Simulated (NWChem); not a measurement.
**SiH2Cl2 (dichlorosilane (DCS)) at HF/3-21G**

Aim: energy and forces of SiH2Cl2 (dichlorosilane (DCS)). 

The results are computed with NWChem 7.3.0.

**What was measured.**

NIST CCCBDB quotes, for the gas: dipole moment 1.13 D.

The results are compared with them further down.

### 1 Starting point

SiH2Cl2: 5 atoms, total charge 0, spin state singlet. SMILES: `Cl[SiH2]Cl`. The coordinates come from a PBE0-D4/def2-TZVP relaxation.

Bond lengths: Cl1–Si2 2.040 Å, Si2–Cl3 2.040 Å, Si2–H4 1.476 Å, Si2–H5 1.476 Å. Angles: Cl1–Si2–Cl3 110.1°, Cl1–Si2–H4 108.5°, Cl1–Si2–H5 108.5°, Cl3–Si2–H4 108.5°, Cl3–Si2–H5 108.5°, H4–Si2–H5 112.7°.

### 2 Energy and forces at HF/3-21G

cl2h2si.xyz

```xyz
5
Cl2H2Si hf
Cl    -1.036100    -0.393400     1.609300
Si     0.136800    -0.071700    -0.028900
Cl    -0.799200     1.196800    -1.324000
H      0.352000    -1.362200    -0.711200
H      1.396500     0.556600     0.413400
```

cl2h2si.nw

```
start cl2h2si
title "Cl2H2Si hf"
memory 2200 mb

geometry noautosym nocenter noautoz
  load cl2h2si.xyz
end

basis spherical bse
  * library 3-21G
end

scf
  singlet
  rhf
  thresh 1e-08
  maxiter 80
  print medium
end

task scf gradient
```

Started as:

```sh
$ nwchem cl2h2si.nw > cl2h2si.out
```

Log:

```text
[...]
  functions       =    43
[...]
  wavefunction    = RHF
[...]
         Total SCF energy =  -1203.213674156294
      One-electron energy =  -2047.500203252877
      Two-electron energy =    652.323094204286
 Nuclear repulsion energy =    191.963434892297
        Time for solution =      0.9s
[...]
                         RHF ENERGY GRADIENTS
    atom               coordinates                        gradient
                 x          y          z           x          y          z
   1 Cl     -1.957945  -0.743418   3.041136    0.026152   0.008329  -0.038501
   2 Si      0.258515  -0.135493  -0.054613   -0.050573   0.022725   0.008201
   3 Cl     -1.510269   2.261624  -2.501997    0.020574  -0.029330   0.030934
   4 H       0.665184  -2.574185  -1.343973    0.000956  -0.002637  -0.001358
   5 H       2.639002   1.051821   0.781213    0.002891   0.000914   0.000724
[...]
```

Wall time 1.8 s (1 thread of Intel Xeon Platinum 8488C (Sapphire Rapids), shared host); peak memory 0.1 GiB.

### 3 Results

Level: HF/3-21G.

```
                quantity           value
            total energy  -1203.21367 Eh
           dipole moment          2.78 D
             HOMO energy       -12.66 eV
             LUMO energy         3.01 eV
           HOMO–LUMO gap        15.67 eV
largest force on an atom      2.882 eV/Å
```

In words: Mulliken charges run from -0.43 on Cl1 to +1.13 on Si2; they depend strongly on the basis. The largest force is 2.88 eV/Å: the shape isn't a stationary point for this species at this level. Experiment gives 1.13 D for the dipole moment (NIST CCCBDB), so the computed value is 1.65 D (146 %) too high.
